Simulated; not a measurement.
RbMnF3:
```yaml
crystal:
  lattice:
    - [0.00000, 4.22502, 4.22502]
    - [4.22502, 0.00000, 4.22502]
    - [4.22502, 4.22502, 0.00000]
  atoms:
    - { symbol: Rb, position: [0.75000, 0.75000, 0.75000] }
    - { symbol: Mn, position: [0.00000, 0.00000, 0.00000] }
    - { symbol: F, position: [0.25000, 0.75000, 0.25000] }
    - { symbol: F, position: [0.25000, 0.75000, 0.75000] }
    - { symbol: F, position: [0.25000, 0.25000, 0.75000] }
    - { symbol: Rb, position: [0.25000, 0.25000, 0.25000] }
    - { symbol: Mn, position: [0.50000, 0.50000, 0.50000] }
    - { symbol: F, position: [0.75000, 0.25000, 0.75000] }
    - { symbol: F, position: [0.75000, 0.25000, 0.25000] }
    - { symbol: F, position: [0.75000, 0.75000, 0.25000] }
```
The run is spin-polarised; directions of the spins, atom by atom: 0 ↑ 0 0 0 0 ↓ 0 0 0.

Relaxed with r²SCAN. Special points in fractions of this cell's reciprocal vectors: Γ (0.000, 0.000, 0.000); X (0.500, 0.000, 0.500); U (0.625, 0.250, 0.625); K (0.375, 0.375, 0.750); L (0.500, 0.500, 0.500); W (0.500, 0.250, 0.750).

Question: List the band energies nearest the valence-band maximum at these points for DFT-r²SCAN with PAW potentials.

Answer: In eV from the valence-band maximum; about four levels below and three above (degenerate sets whole), none deeper than 8.9 eV; points with the same levels are listed once.

```json
[
 {"k": "Γ ↑", "below": "-1.27 -1.27 -1.27 -0.11 -0.11", "above": "3.72 4.39 4.39 4.39"},
 {"k": "X ↑", "below": "-1.12 -1.12 -0.27 -0.10", "above": "4.42 4.45 4.45"},
 {"k": "U ↑", "below": "-1.15 -1.14 -0.21 -0.05", "above": "4.42 4.44 4.44"},
 {"k": "L ↑", "below": "-1.18 -1.18 0.00 0.00", "above": "4.40 4.40 4.40"},
 {"k": "W ↑", "below": "-1.19 -1.19 -1.12 -0.23 -0.04", "above": "4.43 4.43 4.45"}
]
```

Space group Pm-3m (cubic perovskite). A phase with this formula and space group has been measured at room temperature (as given in R. M. Dubrovin, A. C. Garcia-Castro, N. V. Siverin et al., Physical review. B. (2021), arXiv:2110.13026). The cell was relaxed with r²SCAN under the symmetry of its start, as lowered by the spin order; whether a distortion lowers the energy is not shown. Spin order of the final state: antiferromagnetic, chosen from 4 collinear starts compared on coarse meshes (ties went to the first, and starts can fall back to one state), not a proven ground state. Other orbital occupations within this spin state were not tried. No Hubbard U is applied. Point labels and valley counts follow the cell and symmetry of the run, lower than the named group. Scalar-relativistic: spin–orbit coupling is off unless named, which matters more the heavier the elements.

Potentials: the later of the program's two PAW sets.
